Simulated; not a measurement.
# CH (quartet): correlated methods under varied settings at distance C1–H2 = 1.334 Å

What do other methods and options give for CH (quartet) at this geometry, and how long do they take?

Computed with an electronic-structure code, Gaussian basis. Level: the settings change from run to run.

14 further runs of the same task are left out: 10 that didn't finish, 4 set aside as unsound or not needed. Runs told in other sessions of the task aren't counted.

## (1) The system

The geometry derives from a PBE0/def2-TZVP stationary point (not a proven minimum). One bond is set to the value named and the two fragments are kept rigid.

2 atoms, charge 0, spin multiplicity 4.

Atoms are counted from 1 here; the program's logs count them from 0.

Bond lengths: C1–H2 1.334 Å.

## (2) CASCI(5,6)/6-31G*

The input, in.yaml:

```yaml
crystal:
  periodic: [false, false, false]
  atoms:
    - {symbol: C, position_ang: [0.000000, 0.000000, 0.000000]}
    - {symbol: H, position_ang: [0.000000, 0.000000, 1.334000]}
basis:
  gaussian: {orbitals: "6-31G*"}
magnetization: {spin_polarized: false, initial_magnetization: 3}
correlation: {active_space: {window: {electrons: 5, orbitals: 6}, fixed_orbitals: true, states: [{multiplicity: 4, weights: [1, 1]}, {multiplicity: 6, weights: [1]}]}}
```

Launch:

```console
> dft run in.yaml --threads 1 --pin off --events-out ev --progress --plain --max-ram 2393MiB
```

Log:

```text
Functional definition: HF
  name "HF"
  cite "Fock, Z. Phys. 61, 126 (1930) doi:10.1007/BF01340294"
  parent pbe
  exchange = exact_x
  correlation = 0
276 factors; integrals over basis functions are off by at most 3.4e-8 eV
mean field evaluation 1: about -1039.5591 eV, gradient 8.3e0 eV
mean field evaluation 2: about -1039.5597 eV, gradient 8.3e0 eV
mean field evaluation 4: about -1040.5341 eV, gradient 1.8e0 eV
mean field evaluation 8: about -1040.6535 eV, gradient 6.3e-4 eV
mean field -1040.65348959 eV, -38.2433103622 hartree, gradient 2.3e-6 eV, S^2 3.750000; 0 other end points of the search recorded, 0 dependent functions left out
reference -1040.65348959 eV, -38.2433103622 hartree; 5, 2 occupied and 12, 15 virtual orbitals, 276 factors
state -1041.10546085 eV, -38.2599199995 hartree
state -1034.59803654 eV, -38.0207765672 hartree
state -1030.40084197 eV, -37.8665325115 hartree
WARN: the results are in doubt because the space or a class takes a part of the degenerate orbitals at 21.3113 eV
Total energy: -1035.36811312 eV, -38.0490763594 hartree
In doubt: the space or a class takes a part of the degenerate orbitals at 21.3113 eV
```

Run time: 0.09 s. Hardware: 1 thread of INTEL XEON PLATINUM 8581C at 2.30GHz, shared host.

From the report: 28 determinants; active occupations (of the averaged states) 1.63, 1.01, 1.00, 0.69, 0.67, 0.00. Mind the lines of doubt at the end of the log.

## (3) CISD/def2-TZVP

The input, in.yaml:

```yaml
crystal:
  periodic: [false, false, false]
  atoms:
    - {symbol: C, position_ang: [0.000000, 0.000000, 0.000000]}
    - {symbol: H, position_ang: [0.000000, 0.000000, 1.334000]}
basis:
  gaussian: {orbitals: def2-TZVP}
magnetization: {spin_polarized: false, initial_magnetization: 3}
correlation: {active_space: {ras: {orbitals: [1, 3, 32], electrons: 5, max_holes: 2, max_particles: 2}, fixed_orbitals: true}}
output: {forces: true}
```

The command is unchanged.

Log:

```text
Functional definition: HF
  name "HF"
  cite "Fock, Z. Phys. 61, 126 (1930) doi:10.1007/BF01340294"
  parent pbe
  exchange = exact_x
  correlation = 0
245 factors; integrals over basis functions are off by at most 8.2e-4 eV
mean field evaluation 1: about -1039.8089 eV, gradient 8.3e0 eV
mean field evaluation 2: about -1039.8094 eV, gradient 8.3e0 eV
mean field evaluation 4: about -1040.9066 eV, gradient 2.0e0 eV
mean field evaluation 8: about -1041.0529 eV, gradient 6.2e-2 eV
mean field -1041.05292251 eV, -38.2579892514 hartree, gradient 2.5e-6 eV, S^2 3.750000; 0 other end points of the search recorded, 0 dependent functions left out
reference -1041.05292251 eV, -38.2579892514 hartree; 5, 2 occupied and 32, 35 virtual orbitals, 245 factors
state -1043.78698126 eV, -38.3584640572 hartree
the calculation of the forces begins
Total energy: -1043.78698126 eV, -38.3584640572 hartree
Atom 0 at     0.000000     0.000000     0.000000 Å, force     0.000000    -0.000000     3.945839 eV/Å
Atom 1 at     0.000000     0.000000     1.334000 Å, force    -0.000000     0.000000    -3.945839 eV/Å
Dipole moment:    -0.000000     0.000000     0.196295 e Å
```

Run time: 1 s. Hardware: 1 thread of INTEL XEON PLATINUM 8581C at 2.30GHz, shared host.

From the report: 4,313 determinants.

## (4) MP2 on ROHF/STO-3G

The input, in.yaml:

```yaml
crystal:
  periodic: [false, false, false]
  atoms:
    - {symbol: C, position_ang: [0.000000, 0.000000, 0.000000]}
    - {symbol: H, position_ang: [0.000000, 0.000000, 1.334000]}
basis:
  gaussian: {orbitals: STO-3G}
magnetization: {spin_polarized: false, initial_magnetization: 3}
correlation: {method: mp2, electrons: valence}
```

Launched as before.

Log:

```text
Functional definition: HF
  name "HF"
  cite "Fock, Z. Phys. 61, 126 (1930) doi:10.1007/BF01340294"
  parent pbe
  exchange = exact_x
  correlation = 0
71 factors; integrals over basis functions are off by at most 8.1e-6 eV
mean field evaluation 1: about -1026.2345 eV, gradient 6.7e0 eV
mean field evaluation 2: about -1026.2445 eV, gradient 6.7e0 eV
mean field evaluation 4: about -1027.1854 eV, gradient 2.0e0 eV
mean field evaluation 8: about -1027.3265 eV, gradient 1.7e-3 eV
mean field -1027.32651488 eV, -37.7535530751 hartree, gradient 1.8e-6 eV, S^2 3.750000; 0 other end points of the search recorded, 0 dependent functions left out
mean field evaluation 16: about -1027.2291 eV, gradient 1.5e0 eV
1 core orbitals not correlated: weight in the atoms' cores, before any rotation towards them, 1.000 or more for the frozen orbitals, at most 0.000 for the correlated occupied ones
reference -1027.32651488 eV, -37.7535530751 hartree; 4, 1 occupied and 1, 4 virtual orbitals, 71 factors
second order -0.45614995 eV of doubles, -0.00067564 eV of singles
Total energy: -1027.78334048 eV, -37.7703411060 hartree
```

Wall time 0.06 s (1 thread of INTEL XEON PLATINUM 8581C at 2.30GHz, shared host).

## (5) CCSDTQ on UHF/6-31G

The input, in.yaml:

```yaml
crystal:
  periodic: [false, false, false]
  atoms:
    - {symbol: C, position_ang: [0.000000, 0.000000, 0.000000]}
    - {symbol: H, position_ang: [0.000000, 0.000000, 1.334000]}
basis:
  gaussian: {orbitals: 6-31G}
magnetization: {spin_polarized: true, initial_magnetization: 3}
correlation: {method: ccsdtq, electrons: outside_noble_gas, diis_vectors: 2}
```

Same command.

Log, shortened:

```text
Functional definition: HF
  name "HF"
  cite "Fock, Z. Phys. 61, 126 (1930) doi:10.1007/BF01340294"
  parent pbe
[...]
236 factors; integrals over basis functions are off by at most 2.3e-8 eV
[...]
mean field -1040.58235111 eV, -38.2406960712 hartree, gradient 2.3e-6 eV, S^2 3.751991; 0 other end points of the search recorded, 0 dependent functions left out
1 core orbitals not correlated: weight in the atoms' cores, before any rotation towards them, 1.000 or more for the frozen orbitals, at most 0.000 for the correlated occupied ones
reference -1040.58235111 eV, -38.2406960712 hartree; 4, 1 occupied and 6, 9 virtual orbitals, 236 factors
second order -0.98062640 eV of doubles, -0.00000000 eV of singles
cycle   1  -1.22454812 eV  change   -2.4e-1 eV  update   4.2e-2
[...]
cycle  16  -1.39041087 eV  change   -4.1e-8 eV  update   2.9e-7
Total energy: -1041.97276198 eV, -38.2917927281 hartree
```

It took 3 s on 1 thread of INTEL XEON PLATINUM 8581C at 2.30GHz, shared host.

From the report: ⟨S²⟩ of the determinant 3.752 (pure quartet: 3.75); correlation -1.3904 eV; T1 0.008; largest double amplitude 0.10.

## (6) CCSD(T)/cc-pVTZ

The input, in.yaml:

```yaml
crystal:
  periodic: [false, false, false]
  atoms:
    - {symbol: C, position_ang: [0.000000, 0.000000, 0.000000]}
    - {symbol: H, position_ang: [0.000000, 0.000000, 1.334000]}
basis:
  gaussian: {orbitals: cc-pVTZ}
magnetization: {spin_polarized: true, initial_magnetization: 3}
hamiltonian: {xc: {name: B3LYP}}
correlation: {method: ccsd_t, electrons: outside_noble_gas, diis_vectors: 4}
scf: {lower_state_search: light}
output: {forces: true}
```

Same command.

Log, shortened:

```text
Functional definition: B3LYP
  name "B3LYP"
  cite "Stephens, Devlin, Chabalowski & Frisch, J. Phys. Chem. 98, 11623 (1994) doi:10.1021/j100096a001"
  cite "Becke, Phys. Rev. A 38, 3098 (1988) doi:10.1103/PhysRevA.38.3098"
  cite "Lee, Yang & Parr, Phys. Rev. B 37, 785 (1988) doi:10.1103/PhysRevB.37.785"
  cite "Vosko, Wilk & Nusair, Can. J. Phys. 58, 1200 (1980) doi:10.1139/p80-159"
[...]
248 factors; integrals over basis functions are off by at most 1.2e-3 eV
[...]
mean field -1046.05828247 eV, -38.4419328372 hartree, gradient 2.5e-6 eV, S^2 3.752008; 0 other end points of the search recorded, 0 dependent functions left out
1 core orbitals not correlated: weight in the atoms' cores, before any rotation towards them, 1.000 or more for the frozen orbitals, at most 0.000 for the correlated occupied ones
reference -1040.87926619 eV, -38.2516074991 hartree; 4, 1 occupied and 39, 42 virtual orbitals, 248 factors
second order -2.40107613 eV of doubles, -0.11052937 eV of singles
cycle   1  -2.79799823 eV  change   -2.9e-1 eV  update   3.9e-2
[...]
cycle  11  -2.91693274 eV  change    1.6e-6 eV  update   2.5e-6
perturbative correction -0.08484652 eV, -0.0031180522 hartree
[...]
Total energy: -1043.88104545 eV, -38.3619208524 hartree
Atom 0 at     0.000000     0.000000     0.000000 Å, force    -0.000000     0.000000     3.908240 eV/Å
Atom 1 at     0.000000     0.000000     1.334000 Å, force     0.000000    -0.000000    -3.908240 eV/Å
Dipole moment:    -0.000000     0.000000     0.188636 e Å
```

Run time: 1.1 s. Hardware: 1 thread of INTEL XEON PLATINUM 8581C at 2.30GHz, shared host.

From the report: ⟨S²⟩ of the determinant 3.752 (pure quartet: 3.75); correlation -3.0018 eV; T1 0.016; largest double amplitude 0.06. The orbitals are Kohn-Sham ones, so correlation energy and T1 don't compare with those on Hartree-Fock orbitals.

## (7) CCSDT on ROHF/cc-pVDZ

The input, in.yaml:

```yaml
crystal:
  periodic: [false, false, false]
  atoms:
    - {symbol: C, position_ang: [0.000000, 0.000000, 0.000000]}
    - {symbol: H, position_ang: [0.000000, 0.000000, 1.334000]}
basis:
  gaussian: {orbitals: cc-pVDZ, point_charges: [{charge: -1.00, position_ang: [4.490, -0.272, 0.787]}]}
magnetization: {spin_polarized: false, initial_magnetization: 3}
correlation: {method: ccsdt, electrons: outside_noble_gas, diis_vectors: 2}
scf: {lower_state_search: off}
```

Same command.

Log, shortened:

```text
Functional definition: HF
  name "HF"
  cite "Fock, Z. Phys. 61, 126 (1930) doi:10.1007/BF01340294"
  parent pbe
[...]
315 factors; integrals over basis functions are off by at most 2.3e-7 eV
[...]
mean field -1040.85276827 eV, -38.2506337184 hartree, gradient 1.3e-6 eV, S^2 3.750000; 0 other end points of the search recorded, 0 dependent functions left out
1 core orbitals not correlated: weight in the atoms' cores, before any rotation towards them, 1.000 or more for the frozen orbitals, at most 0.000 for the correlated occupied ones
reference -1040.85276827 eV, -38.2506337184 hartree; 4, 1 occupied and 14, 17 virtual orbitals, 315 factors
second order -1.80453431 eV of doubles, -0.03429326 eV of singles
cycle   1  -2.18691729 eV  change   -3.5e-1 eV  update   4.5e-2
[...]
cycle  16  -2.39564236 eV  change    4.5e-9 eV  update   4.9e-7
Total energy: -1043.24841062 eV, -38.3386719512 hartree
Checks for a lower state left out: stability, starts, cluster_reference, orbital_swaps, neighbouring_geometries, increment
```

It took 0.33 s on 1 thread of INTEL XEON PLATINUM 8581C at 2.30GHz, shared host.

From the report: correlation -2.3956 eV; T1 0.023; largest double amplitude 0.08.

## (8) BCCD(T) on ROHF/x2c-TZVPPall

The input, in.yaml:

```yaml
crystal:
  periodic: [false, false, false]
  atoms:
    - {symbol: C, position_ang: [0.000000, 0.000000, 0.000000]}
    - {symbol: H, position_ang: [0.000000, 0.000000, 1.334000]}
basis:
  gaussian: {orbitals: x2c-TZVPPall}
magnetization: {spin_polarized: false, initial_magnetization: 3}
correlation: {method: bccd_t, electrons: outside_noble_gas}
output: {forces: true}
```

The command is unchanged.

Log, shortened:

```text
Functional definition: HF
  name "HF"
  cite "Fock, Z. Phys. 61, 126 (1930) doi:10.1007/BF01340294"
  parent pbe
[...]
266 factors; integrals over basis functions are off by at most 1.2e-3 eV
[...]
mean field -1041.46116629 eV, -38.2729919334 hartree, gradient 3.4e-6 eV, S^2 3.750000; 0 other end points of the search recorded, 0 dependent functions left out
[...]
1 core orbitals not correlated: weight in the atoms' cores, before any rotation towards them, 1.000 or more for the frozen orbitals, at most 0.000 for the correlated occupied ones
reference -1041.46116629 eV, -38.2729919334 hartree; 4, 1 occupied and 40, 43 virtual orbitals, 266 factors
second order -2.24944012 eV of doubles, -0.03683885 eV of singles
cycle   1  -2.62502374 eV  change   -3.4e-1 eV  update   4.4e-2
[...]
cycle  12  -2.77523759 eV  change   -2.4e-7 eV  update   7.2e-7
perturbative correction -0.08217407 eV, -0.0030198415 hartree
[...]
Total energy: -1044.31857795 eV, -38.3779998751 hartree
Relativity: scalar
Atom 0 at     0.000000     0.000000     0.000000 Å, force     0.000000     0.000000     3.907064 eV/Å
Atom 1 at     0.000000     0.000000     1.334000 Å, force     0.000000    -0.000000    -3.907064 eV/Å
Dipole moment:    -0.000000    -0.000000     0.189412 e Å
```

Wall time 1.4 s (1 thread of INTEL XEON PLATINUM 8581C at 2.30GHz, shared host).

From the report: correlation -2.8574 eV; largest double amplitude 0.06.

## (9) CISDT/def2-SVP

The input, in.yaml:

```yaml
crystal:
  periodic: [false, false, false]
  atoms:
    - {symbol: C, position_ang: [0.000000, 0.000000, 0.000000]}
    - {symbol: H, position_ang: [0.000000, 0.000000, 1.334000]}
basis:
  gaussian: {orbitals: def2-SVP}
magnetization: {spin_polarized: false, initial_magnetization: 3}
correlation: {active_space: {ras: {orbitals: [1, 3, 14], electrons: 5, max_holes: 3, max_particles: 3}, fixed_orbitals: true}}
output: {forces: true}
```

The command is unchanged.

Log:

```text
Functional definition: HF
  name "HF"
  cite "Fock, Z. Phys. 61, 126 (1930) doi:10.1007/BF01340294"
  parent pbe
  exchange = exact_x
  correlation = 0
199 factors; integrals over basis functions are off by at most 1.0e-3 eV
mean field evaluation 1: about -1038.8006 eV, gradient 8.2e0 eV
mean field evaluation 2: about -1038.8008 eV, gradient 8.2e0 eV
mean field evaluation 4: about -1039.8217 eV, gradient 1.8e0 eV
mean field evaluation 8: about -1039.9393 eV, gradient 4.6e-4 eV
mean field -1039.93929098 eV, -38.2170640473 hartree, gradient 1.2e-6 eV, S^2 3.750000; 0 other end points of the search recorded, 0 dependent functions left out
reference -1039.93929098 eV, -38.2170640473 hartree; 5, 2 occupied and 14, 17 virtual orbitals, 199 factors
state -1042.21183716 eV, -38.3005785792 hartree
the calculation of the forces begins
Total energy: -1042.21183716 eV, -38.3005785792 hartree
Atom 0 at     0.000000     0.000000     0.000000 Å, force     0.000000    -0.000000     4.124615 eV/Å
Atom 1 at     0.000000     0.000000     1.334000 Å, force    -0.000000     0.000000    -4.124615 eV/Å
Dipole moment:    -0.000000     0.000000     0.171014 e Å
```

Run time: 0.57 s. Hardware: 1 thread of INTEL XEON PLATINUM 8581C at 2.30GHz, shared host.

From the report: 4,235 determinants.

## (10) BCCD on UHF/cc-pVTZ

The input, in.yaml:

```yaml
crystal:
  periodic: [false, false, false]
  atoms:
    - {symbol: C, position_ang: [0.000000, 0.000000, 0.000000]}
    - {symbol: H, position_ang: [0.000000, 0.000000, 1.334000]}
basis:
  gaussian: {orbitals: cc-pVTZ, point_charges: [{charge: 0.50, position_ang: [4.763, -0.103, -0.527]}]}
magnetization: {spin_polarized: true, initial_magnetization: 3}
correlation: {method: bccd, electrons: outside_noble_gas}
output: {forces: true}
```

The command is unchanged.

Log, shortened:

```text
Functional definition: HF
  name "HF"
  cite "Fock, Z. Phys. 61, 126 (1930) doi:10.1007/BF01340294"
  parent pbe
[...]
248 factors; integrals over basis functions are off by at most 1.2e-3 eV
[...]
mean field -1041.10872466 eV, -38.2600399424 hartree, gradient 2.2e-6 eV, S^2 3.753363; 0 other end points of the search recorded, 0 dependent functions left out
1 core orbitals not correlated: weight in the atoms' cores, before any rotation towards them, 1.000 or more for the frozen orbitals, at most 0.000 for the correlated occupied ones
reference -1041.10872466 eV, -38.2600399424 hartree; 4, 1 occupied and 39, 42 virtual orbitals, 248 factors
second order -2.24766809 eV of doubles, -0.00000000 eV of singles
cycle   1  -2.58528570 eV  change   -3.4e-1 eV  update   4.5e-2
[...]
cycle  12  -2.73820826 eV  change   -1.2e-8 eV  update   6.7e-7
[...]
Total energy: -1043.84693292 eV, -38.3606672400 hartree
Atom 0 at     0.000000     0.000000     0.000000 Å, force     0.044059    -0.000953     3.969674 eV/Å
Atom 1 at     0.000000     0.000000     1.334000 Å, force    -0.026537     0.000574    -3.964180 eV/Å
Dipole moment:    -0.027036     0.000585     0.197331 e Å
```

Wall time 1.1 s (1 thread of INTEL XEON PLATINUM 8581C at 2.30GHz, shared host).

From the report: ⟨S²⟩ of the determinant 3.753 (pure quartet: 3.75); correlation -2.7382 eV; largest double amplitude 0.06.

## (11) All runs side by side

Where basis and cores are those of an earlier FCI/cc-pVTZ run (-1043.9174 eV), and the records show the same count of frozen orbitals and kind of state, the miss against it is given; a blank cell means that this couldn't be shown. † marks a result that the program doubts.

| level | correlated | functions | energy (eV) | from FCI (meV) | time |
| --- | --- | --- | --- | --- | --- |
| CASCI(5,6)/6-31G* (mean of several states) † |  | 17 | -1035.3681 |  | 0.09 s |
| CISD/def2-TZVP | valence | 37 | -1043.7870 |  | 1 s |
| MP2 on ROHF/STO-3G | valence | 6 | -1027.7833 |  | 0.06 s |
| CCSDTQ on UHF/6-31G | outside noble gas | 11 | -1041.9728 |  | 3 s |
| CCSD(T)/cc-pVTZ (on B3LYP orbitals) | outside noble gas | 44 | -1043.8810 | 36.4 | 1.1 s |
| CCSDT on ROHF/cc-pVDZ (beside a point charge) | outside noble gas | 19 | -1043.2484 |  | 0.33 s |
| BCCD(T) on ROHF/x2c-TZVPPall | outside noble gas | 45 | -1044.3186 |  | 1.4 s |
| CISDT/def2-SVP | outside noble gas | 19 | -1042.2118 |  | 0.57 s |
| BCCD on UHF/cc-pVTZ (beside a point charge) | outside noble gas | 44 | -1043.8469 |  | 1.1 s |

## (12) Results

| quantity | value |
| --- | --- |
| runs | 9 |
| quickest | MP2 on ROHF/STO-3G, 0.06 s |
| slowest | CCSDTQ on UHF/6-31G, 3 s |

What this shows: Total energies in different bases, with other cores or another treatment of relativity can't be set against each other. CCSDTQ on UHF/6-31G took 51 times as long as MP2 on ROHF/STO-3G; the jobs differ in more than the method. Cores frozen from Kohn-Sham orbitals shift the total energy.

Hardware for the timed runs behind this: one thread of Intel Xeon Platinum 8581C. The machines were shared, and the program was a development build.
